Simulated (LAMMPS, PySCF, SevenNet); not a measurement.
# Rock-salt LiF: properties by level of theory

Reference values: lattice constant a 3.972 Å (measured, static lattice: zero-point anharmonic expansion removed, sources range from 3.964 to 3.974; as tabulated in Mejia-Rodriguez and Trickey (2018), arXiv:1807.09216); bulk modulus 76.3 GPa (measured, 0 K value with the zero-point phonon effect removed; as tabulated in Mejia-Rodriguez and Trickey (2018), arXiv:1807.09216).

```csv
level (code),lattice parameter a (Å),bulk modulus (GPa)
"ionic model catlow1977 (shell model, LAMMPS)",3.915,95.3
SevenNet-l3i5 (SevenNet),4.085,59.3
PBE (PySCF),4.071,66.2
```

Differences from the reference values (errors of the level alone only where the reference is corrected to a static lattice):

```
level                   lattice constant a (%)  bulk modulus (%)
----------------------  ----------------------  ----------------
ionic model catlow1977                   -1.44               +25
SevenNet-l3i5                            +2.84               -22
PBE                                      +2.49             -13.2
```

Nearest: bulk modulus, PBE. For the lattice constant, PBE and SevenNet-l3i5 can't be ranked: they differ by less than the numerical uncertainty of the PBE value (0.02 Å). Empirical potentials aren't ranked on values they can be fitted to.

Empirical potentials (ionic model catlow1977) are fitted to chosen data, which need not cover the solid at hand: agreement can be built in, and what lay outside the fit can be far off. Machine-learned potentials (SevenNet-l3i5) are trained on DFT data, which may include these solids.

Differences are worked out from the printed values.

Static lattice: no zero-point or thermal effects.
